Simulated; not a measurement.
Question: CdF2 (fluorite, Fm-3m) is relaxed with the unnamed program at the PBEsol level (PAW). What lattice parameters of the conventional cell result?

Answer: a = 5.384 Å.

Question: Is it a metal or does it have a gap at this level?

Answer: A gap of 2.94 eV, indirect.

Measured, for comparison: gap (eV) 7.80 [indirect W–Γ; temperature not stated; as given in Giancarlo Cappellini, Jürgen Furthmüller, Emiliano Cadelano et al., Physical Review B (2013), arXiv:1302.2571] against 2.94. The calculation is for a static lattice.

The PBEsol relaxation kept the symmetry of its start. Scalar-relativistic: spin–orbit coupling is off unless named, which matters more the heavier the elements.

Potentials: the later of the program's two PAW sets.
